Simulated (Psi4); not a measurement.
# CH4S (methanethiol), step by step

We compute a geometry optimisation (BLYP-D3(BJ)/def2-TZVP), then vibrational wavenumbers, then the energy (CCSD(T)/def2-TZVP), then the vertical excitations (TDA-BLYP/def2-TZVP) of CH4S (methanethiol). 

Program for the calculation: Psi4 1.11.

**Experimental background.**

NIST CCCBDB quotes, for the gas: dipole moment 1.52 D.

The results are compared with them further down.

### Step 1. The structure to begin with

CH4S has 6 atoms, charge 0, and is taken as a singlet. As SMILES, `CS`. All atoms were displaced at random from a relaxed shape. The run starts from this shape.

Bond lengths: C1–S2 1.816 Å, C1–H3 1.129 Å, C1–H4 0.983 Å, C1–H5 1.076 Å, S2–H6 1.359 Å. Angles: C1–S2–H6 96.2°, S2–C1–H3 115.3°, S2–C1–H4 108.0°, S2–C1–H5 107.0°, H3–C1–H4 118.7°, H3–C1–H5 98.1°, H4–C1–H5 108.5°.

### Step 2. A geometry optimisation at BLYP-D3(BJ)/def2-TZVP (density fitting) (run 1)

Contents of ch4s.in:

```
memory 1600 MB

molecule geom {
  0 1
  C     -0.160349    -0.383399    -0.313212
  S      0.604571     0.065338     1.271194
  H     -1.182656     0.058978    -0.497594
  H     -0.031099    -1.347840    -0.449813
  H      0.375361     0.145242    -1.081571
  H      0.335356     1.395386     1.193733
}

set geom_maxiter 60

energy_value, wavefunction = optimize("blyp-d3bj2b/def2-TZVP", return_wfn=True)
```

Run with:

```bash
psi4 -n 1 ch4s.in ch4s.out
```

ch4s.out:

```text
[...]
  Running in c1 symmetry.
[...]
  Nuclear repulsion =   56.632292314332474
[...]
  Multiplicity = 1
[...]
  Nalpha       = 13
  Nbeta        = 13
[...]
    Number of basis functions: 92
[...]
   @DF-RKS iter   1:  -438.31275348441341    2.15931e-02   9.97306e-03 ADIIS/DIIS
[...]
   @DF-RKS iter   6:  -438.70378418334099   -3.46745e-12   6.86894e-09 DIIS
[...]
    Orbital Energies [Eh]
    ---------------------
    Doubly Occupied:
       1A    -88.098533     2A     -9.934864     3A     -7.660792
       4A     -5.690847     5A     -5.686960     6A     -5.679292
       7A     -0.697890     8A     -0.577652     9A     -0.397959
      10A     -0.379076    11A     -0.345452    12A     -0.291698
      13A     -0.197835
[...]
  @DF-RKS Final Energy:  -438.70378418334099
   => Energetics <=
    Nuclear Repulsion Energy =             55.7097282219182617
    One-Electron Energy =                -714.3082735761510094
    Two-Electron Energy =                 252.4567092304246501
    DFT Exchange-Correlation Energy =     -32.5554827949274213
    Empirical Dispersion Energy =          -0.0064652646054350
    VV10 Nonlocal Energy =                  0.0000000000000000
    Total Energy =                       -438.7037841833409857
[...]
 Multipole Moments:
 ------------------------------------------------------------------------------------
     Multipole            Electronic (a.u.)      Nuclear  (a.u.)        Total (a.u.)
 ------------------------------------------------------------------------------------
 L = 1.  Multiply by 2.5417464519 to convert [e a0] to [Debye]
 Dipole X            :          1.3788209           -1.6273744           -0.2485535
 Dipole Y            :         -0.0732562            0.2260903            0.1528340
 Dipole Z            :          3.0782980           -3.5988642           -0.5205662
 Magnitude           :                                                    0.5967632
[...]
  -Total Gradient:
     Atom            X                  Y                   Z
    ------   -----------------  -----------------  -----------------
       1       -0.000002804217    -0.000074213077    -0.000024698287
       2        0.000011226833     0.000002062386     0.000009083176
       3        0.000006528848     0.000000587281     0.000002542017
       4       -0.000005674659     0.000074873392     0.000008584156
       5       -0.000000812782    -0.000002768516     0.000016681753
       6       -0.000002536344    -0.000002329976     0.000000669135
[...]
    Final optimized geometry and variables:
    Molecular point group: c1
    Full point group: C1
    Geometry (in Angstrom), charge = 0, multiplicity = 1:
    C           -0.465844337244    -0.294527600106    -1.118499188697
    S            0.229767931135     0.103033556253     0.541294290069
    H           -1.517330707161     0.000072673516    -1.187845302418
    H           -0.393904176829    -1.381864022293    -1.221965789990
    H            0.117013782206     0.177444718687    -1.915191570744
    H            0.051830761432     1.442617162876     0.470852210637
    Psi4 run time: 0:00:18.12
[...]
```

The script printed:

```text
Optimizer: Optimization complete!
```

Run time: 19 s. Hardware: 1 thread of Intel Xeon 6975P-C (Granite Rapids), shared host; peak memory 0.61 GiB.

The path in brief:

```csv
step,energy from the first frame kept (eV),largest force (eV/Å)
0,0.0000,5.9222
1,-0.4036,1.1795
2,-0.4276,0.2344
3,-0.4285,0.0645
4,-0.4285,0.0137
5,-0.4286,0.0040
```

After the run. Bond lengths: C1–S2 1.843 Å, C1–H3 1.094 Å, C1–H4 1.095 Å, C1–H5 1.094 Å, S2–H6 1.353 Å. Angles: C1–S2–H6 96.7°, S2–C1–H3 111.2°, S2–C1–H4 105.9°, S2–C1–H5 111.2°, H3–C1–H4 108.9°, H3–C1–H5 110.5°, H4–C1–H5 108.9°.

### Step 3. Vibrational wavenumbers at BLYP-D3(BJ)/def2-TZVP (density fitting) (run 2)

Contents of calc.inp:

```
memory 1600 MB

molecule mol {
  0 1
  C     -0.21509430    -0.64546808    -0.69479371
  S      1.09942376     0.10581332     2.44176048
  H     -2.20211486    -0.08875477    -0.82583866
  H     -0.07914740    -2.70023722    -0.89031801
  H      0.88634769     0.24642974    -2.20032340
  H      0.76316967     2.63726021     2.30864439
  units au
  symmetry c1
}

set globals {
  basis def2-TZVP
  reference rks
  t 400.0
  rotational_symmetry_number 1
}

energy_value, wavefunction = frequency("blyp-d3(bj)", return_wfn=True)
```

Run with:

```bash
psi4 -i calc.inp -o calc.out -n 1
```

calc.out (excerpt; [...] marks lines left out):

```text
[...]
  Running in c1 symmetry.
[...]
  Nuclear repulsion =   55.709730549678291
[...]
  Multiplicity = 1
[...]
  Nalpha       = 13
  Nbeta        = 13
[...]
    Number of basis functions: 92
[...]
   @DF-RKS iter   1:  -438.35701935281577   -5.07118e-02   9.56377e-03 DIIS/ADIIS
[...]
   @DF-RKS iter  11:  -438.70378281423075   -1.64277e-11   7.66507e-09 DIIS
[...]
  @DF-RKS Final Energy:  -438.70378281423075
   => Energetics <=
    Nuclear Repulsion Energy =             55.7167655240981432
    One-Electron Energy =                -714.3220091038774626
    Two-Electron Energy =                 252.4638924392397712
    DFT Exchange-Correlation Energy =     -32.5559654530456939
    Empirical Dispersion Energy =          -0.0064662206455221
    VV10 Nonlocal Energy =                  0.0000000000000000
    Total Energy =                       -438.7037828142307490
[...]
 Multipole Moments:
 ------------------------------------------------------------------------------------
     Multipole            Electronic (a.u.)      Nuclear  (a.u.)        Total (a.u.)
 ------------------------------------------------------------------------------------
[...]
  -Total Gradient:
     Atom            X                  Y                   Z
    ------   -----------------  -----------------  -----------------
       1        0.000372477286     0.000318876080    -0.000625964003
       2        0.000064102804    -0.000107526760     0.000001775807
       3        0.000005251327    -0.000004303156     0.000007301960
       4       -0.000004357338     0.000072865420     0.000041553733
       5       -0.000388046257    -0.000316507415     0.000670472764
       6       -0.000043484985     0.000034944810    -0.000082130192
[...]
  ==> Harmonic Vibrational Analysis <==
[...]
  Freq [cm^-1]                 231.0382            659.3864            778.5387
[...]
  IR activ [km/mol]            12.3704              1.4837              0.5617
[...]
  Freq [cm^-1]                 944.1974           1066.0513           1319.6551
[...]
  IR activ [km/mol]             5.5242             10.5993              7.4337
[...]
  Freq [cm^-1]                1439.9553           1453.6250           2581.3315
[...]
  IR activ [km/mol]             4.1248              7.5894              6.5664
[...]
  Freq [cm^-1]                2982.3679           3058.0063           3063.5171
[...]
  IR activ [km/mol]            26.2956             11.1718              8.7518
[...]
```

On the terminal:

```text
Warning: used thermodynamics relations inappropriate for low-frequency modes: ['231.0382']
```

It took 1.8 min on 1 thread of Intel Xeon 6975P-C (Granite Rapids), shared host; peak memory 0.59 GiB.

### Step 4. The energy at CCSD(T)/def2-TZVP (run 3)

Contents of ch4s.inp:

```
memory 1600 MB

molecule {
  0 1
  C     -0.113823    -0.341567    -0.367669
  S      0.581790     0.055994     1.292124
  H     -1.165309    -0.046967    -0.437015
  H     -0.041883    -1.428904    -0.471136
  H      0.469035     0.130405    -1.164361
  H      0.403852     1.395578     1.221682
  units angstrom
  symmetry c1
}

set scf_type pk
set num_frozen_docc 6

e, wfn = energy('ccsd(t)/def2-TZVP', return_wfn=True)
```

Run with:

```bash
psi4 -n 1 ch4s.inp ch4s.out
```

ch4s.out:

```text
[...]
  Running in c1 symmetry.
[...]
  Nuclear repulsion =   55.709730517472991
[...]
  Multiplicity = 1
[...]
  Nalpha       = 13
  Nbeta        = 13
[...]
    Number of basis functions: 92
[...]
   @RHF iter   1:  -437.69187178785506   -4.53493e-01   3.45149e-03 DIIS/ADIIS
[...]
   @RHF iter  11:  -437.74969540812981   -2.21689e-12   3.15614e-09 DIIS
[...]
    Orbital Energies [Eh]
    ---------------------
    Doubly Occupied:
       1A    -91.949336     2A    -11.261047     3A     -8.953048
       4A     -6.634484     5A     -6.633624     6A     -6.632855
       7A     -1.028797     8A     -0.864892     9A     -0.603825
      10A     -0.589147    11A     -0.523931    12A     -0.457404
      13A     -0.356756
[...]
  @RHF Final Energy:  -437.74969540812981
   => Energetics <=
    Nuclear Repulsion Energy =             55.7097305174729911
    One-Electron Energy =                -713.9405592556020110
    Two-Electron Energy =                 220.4811333299992100
    Total Energy =                       -437.7496954081298099
[...]
 Multipole Moments:
 ------------------------------------------------------------------------------------
     Multipole            Electronic (a.u.)      Nuclear  (a.u.)        Total (a.u.)
 ------------------------------------------------------------------------------------
 L = 1.  Multiply by 2.5417464519 to convert [e a0] to [Debye]
 Dipole X            :          1.3520776           -1.6273763           -0.2752987
 Dipole Y            :         -0.0529230            0.2260899            0.1731669
 Dipole Z            :          3.0232225           -3.5988633           -0.5756409
 Magnitude           :                                                    0.6611645
[...]
      * MP2 total energy                      = -438.098752083049760
[...]
      * CCSD total energy                     = -438.135140859620094
[...]
      * CCSD(T) total energy                  = -438.150071572293200
[...]
```

Wall time 14 s (1 thread of Intel Xeon 6975P-C (Granite Rapids), shared host); peak memory 0.79 GiB.

### Step 5. The excited states at TDA-BLYP/def2-TZVP (density fitting, save jk yes) (run 4)

Contents of ch4s.py:

```python
import psi4

psi4.set_memory(1600000000)
psi4.set_num_threads(1)
psi4.core.set_output_file('output.dat', False)

geom = psi4.geometry("""
C
S 1 1.843053
H 1 1.094176 2 111.20442
H 1 1.094615 3 108.94258 2 116.39457
H 1 1.094166 3 110.46449 4 119.63264
H 2 1.353185 1 96.72071 5 61.82434
symmetry c1
""")

psi4.set_options({
    'basis': 'def2-TZVP',
    'reference': 'rks',
    'save_jk': True,
})

from psi4.driver.procrouting.response.scf_response import tdscf_excitations
result, w = psi4.energy("blyp", return_wfn=True)
states = tdscf_excitations(w, states=6, tda=True)
for k, s in enumerate(states, 1):
    print(f"root {k}: {s['EXCITATION ENERGY'] * 27.211386:.4f} eV  f = {s['OSCILLATOR STRENGTH (LEN)']:.4f}  {s['SYMMETRY']}")
print(f'total energy {result:.8f} hartree = {result * 27.211386:.5f} eV')
```

Run with:

```bash
python ch4s.py
```

output.dat (excerpt; [...] marks lines left out):

```text
[...]
  Running in c1 symmetry.
[...]
  Nuclear repulsion =   55.709733548502641
[...]
  Multiplicity = 1
[...]
  Nalpha       = 13
  Nbeta        = 13
[...]
    Number of basis functions: 92
[...]
   @DF-RKS iter   1:  -438.35055405516988   -5.07116e-02   9.56377e-03 DIIS/ADIIS
[...]
   @DF-RKS iter   9:  -438.69731891716009   -1.00775e-07   4.05762e-07 DIIS
[...]
  @DF-RKS Final Energy:  -438.69731891716009
   => Energetics <=
    Nuclear Repulsion Energy =             55.7097335485026406
    One-Electron Energy =                -714.3082937823501197
    Two-Electron Energy =                 252.4567339720415475
    DFT Exchange-Correlation Energy =     -32.5554926553541364
    Empirical Dispersion Energy =           0.0000000000000000
    VV10 Nonlocal Energy =                  0.0000000000000000
    Total Energy =                       -438.6973189171600893
[...]
 Multipole Moments:
 ------------------------------------------------------------------------------------
     Multipole            Electronic (a.u.)      Nuclear  (a.u.)        Total (a.u.)
 ------------------------------------------------------------------------------------
 L = 1.  Multiply by 2.5417464519 to convert [e a0] to [Debye]
 Dipole X            :         -0.7072770            0.9494246            0.2421476
 Dipole Y            :         -0.3803886            0.5106320            0.1302434
 Dipole Z            :          3.2767896           -3.8064595           -0.5296699
 Magnitude           :                                                    0.5967822
[...]
**********                               WARNING                                **********
**********       The names of excited state variables changed between 1.5       **********
[...]
**********                               WARNING                                **********
**********  Length-gauge rotatory strengths are **NOT** gauge-origin invariant  **********
[...]
                                    Excitation Energy         Total Energy        Oscillator Strength             Rotatory Strength
[...]
Excited State    1 (1 A):   0.18692 au   243.76 nm f = 0.0000
[...]
Excited State    3 (1 A):   0.25211 au   180.73 nm f = 0.0000
[...]
Excited State    4 (1 A):   0.27614 au   165.00 nm f = 0.0004
[...]
Excited State    5 (1 A):   0.27945 au   163.05 nm f = 0.0179
[...]
Excited State    6 (1 A):   0.29844 au   152.67 nm f = 0.0824
[...]
```

On the terminal:

```text
root 1: 5.0862 eV  f = 0.0000  A
root 2: 6.1123 eV  f = 0.0131  A
root 3: 6.8603 eV  f = 0.0000  A
root 4: 7.5141 eV  f = 0.0004  A
root 5: 7.6043 eV  f = 0.0179  A
root 6: 8.1210 eV  f = 0.0824  A
total energy -438.69731892 hartree = -11937.56208 eV
```

Wall time 10 s (1 thread of Intel Xeon 6975P-C (Granite Rapids), shared host); peak memory 0.55 GiB.

The roots found:

```csv
excited state,energy (eV),strength,label
1,5.086,0.0000,A 1
2,6.112,0.0131,A 1
3,6.860,0.0000,A 1
4,7.514,0.0003,A 1
5,7.604,0.0179,A 1
6,8.121,0.0824,A 1
```

### Step 6. Summary of results

| quantity | value |
| --- | --- |
| run 1, BLYP-D3(BJ)/def2-TZVP: total energy at the end | -438.70378 Eh |
| run 1, BLYP-D3(BJ)/def2-TZVP: dipole moment | 1.52 D |
| run 1, BLYP-D3(BJ)/def2-TZVP: HOMO energy | -5.38 eV |
| run 1, BLYP-D3(BJ)/def2-TZVP: LUMO energy | -0.45 eV |
| run 1, BLYP-D3(BJ)/def2-TZVP: HOMO–LUMO gap | 4.94 eV |
| run 1, BLYP-D3(BJ)/def2-TZVP: dispersion energy | -16.97 kJ/mol |
| run 2, BLYP-D3(BJ)/def2-TZVP: lowest harmonic wavenumber | 231 cm⁻¹ |
| run 2, BLYP-D3(BJ)/def2-TZVP: highest harmonic wavenumber | 3064 cm⁻¹ |
| run 2, BLYP-D3(BJ)/def2-TZVP: zero-point energy | 117.1 kJ/mol |
| run 2, BLYP-D3(BJ)/def2-TZVP: ideal-gas entropy at 400 K (symmetry number 1 as used) | 64.8 cal/(mol K) |
| run 3, CCSD(T)/def2-TZVP: total energy | -438.15007 Eh |
| run 3, CCSD(T)/def2-TZVP: HOMO energy (Hartree–Fock orbitals) | -9.71 eV |
| run 3, CCSD(T)/def2-TZVP: LUMO energy (Hartree–Fock orbitals) | 3.43 eV |
| run 3, CCSD(T)/def2-TZVP: HOMO–LUMO gap (Hartree–Fock orbitals) | 13.14 eV |
| run 3, CCSD(T)/def2-TZVP: correlation energy (6 core orbitals frozen) | -400.4 mEh |
| run 3, CCSD(T)/def2-TZVP: (T) correction | -14.93 mEh |
| run 3, CCSD(T)/def2-TZVP: T1 diagnostic | 0.009 |
| run 4, TDA-BLYP/def2-TZVP: ground-state or mean-field energy | -438.69732 Eh |
| run 4, TDA-BLYP/def2-TZVP: dipole moment (BLYP Kohn–Sham density) | 1.52 D |
| run 4, TDA-BLYP/def2-TZVP: HOMO energy (BLYP Kohn–Sham orbitals) | -5.38 eV |
| run 4, TDA-BLYP/def2-TZVP: LUMO energy (BLYP Kohn–Sham orbitals) | -0.45 eV |
| run 4, TDA-BLYP/def2-TZVP: HOMO–LUMO gap (BLYP Kohn–Sham orbitals) | 4.94 eV |
| run 4, TDA-BLYP/def2-TZVP: lowest excitation energy | 5.09 eV |

In words: The optimisation (run 1, BLYP-D3(BJ)/def2-TZVP) took 6 steps and changed the energy by -0.429 eV. All 12 modes (run 2, BLYP-D3(BJ)/def2-TZVP) are real, so the shape is a minimum at this level. At BLYP-D3(BJ)/def2-TZVP: The measured dipole moment is 1.52 D (NIST CCCBDB); the computed value is within 0.01 D. The triples (run 3, CCSD(T)/def2-TZVP) make up 3.7 % of the correlation energy. The brightest of the 6 transitions from the ground state lies at 8.12 eV (153 nm, f = 0.082); the lowest, at 5.09 eV, has f = 0.000. Roots above 5.4 eV lie over the negative of the HOMO energy, where those of Rydberg kind are poorly described; valence roots are less touched.
